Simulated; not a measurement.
According to plane-wave PAW PBE+D3(BJ), C in the diamond structure (Fd-3m) relaxes to a = 3.557 Å. C has 4 nearest neighbours from 1.54 Å (tetrahedral).

The Kohn–Sham gap is 4.15 eV (indirect). The valence maximum lies at Γ and the conduction minimum on the Γ–X line, 73 % of the way from Γ (6 equivalent valleys).

The bulk modulus is 441 GPa. The relaxed-ion elastic constants in GPa are C11 = 1070, C12 = 128, C44 = 573. The elastic constants imply a Debye temperature near 2230 K.

Measured, for comparison: gap (eV) 5.48 [0 K or low temperature; as given in arXiv:1206.3780] against 4.15; a (Å) 3.553 [static lattice; 0 K; as given in Daniel Mejia-Rodriguez, S. B. Trickey, Physical review. B. (2018), arXiv:1807.09216] against 3.557; B₀ (GPa) 455 [static lattice; 0 K; as given in Daniel Mejia-Rodriguez, S. B. Trickey, Physical review. B. (2018), arXiv:1807.09216] against 441. The calculation is for a static lattice.

Symmetry was held in the PBE+D3(BJ) relaxation.

Potentials: the later of the program's two PAW sets.
